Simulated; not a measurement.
With PBEsol (plane waves, PAW), CaS in the rock salt structure (Fm-3m) relaxes to a = 5.633 Å. Ca has 6 nearest neighbours from 2.82 Å (octahedral); S has 6 nearest neighbours from 2.82 Å (octahedral). Its formation energy from the elements is -2.22 eV/atom, with no fitted shifts.

It is gapped at this level: 2.16 eV (indirect). The valence maximum lies at Γ and the conduction minimum at X (3 equivalent valleys). The screened hybrid HSE06 puts the gap at 3.33 eV. Electrons at the band edge weigh 0.29, 0.29, 1.4 mₑ (principal values).

The bulk modulus is 61.6 GPa. The relaxed-ion elastic constants in GPa are C11 = 139, C12 = 23.1, C44 = 33.9. The elastic constants imply a Debye temperature near 463 K. Perturbation theory gives ε∞ = 5.21. Born charges are Ca +2.35, S -2.35 e.

Measured, for comparison: gap (eV) 4.43 [temperature not stated; as given in David Waroquiers, Aurélien Lherbier, Anna Miglio et al., Physical Review B (2013), arXiv:1302.6756] against 2.16; HSE06 3.33; a (Å) 5.689 [room temperature; as given in M J Lucero, T M Henderson, G E Scuseria, Journal of Physics Condensed Matter (2012), arXiv:1111.4515] against 5.633; B₀ (GPa) 64.0 [temperature not stated; as given in S. C. Rakesh Roshan, N. Yedukondalu, Rajmohan Muthaiah et al., ACS Applied Energy Materials (2021), arXiv:2110.13857] against 61.6. The calculation is for a static lattice.

The PBEsol relaxation kept the symmetry of its start. The references are the lowest solids computed at this level, not always the standard phases.

Potentials: the later of the program's two PAW sets.
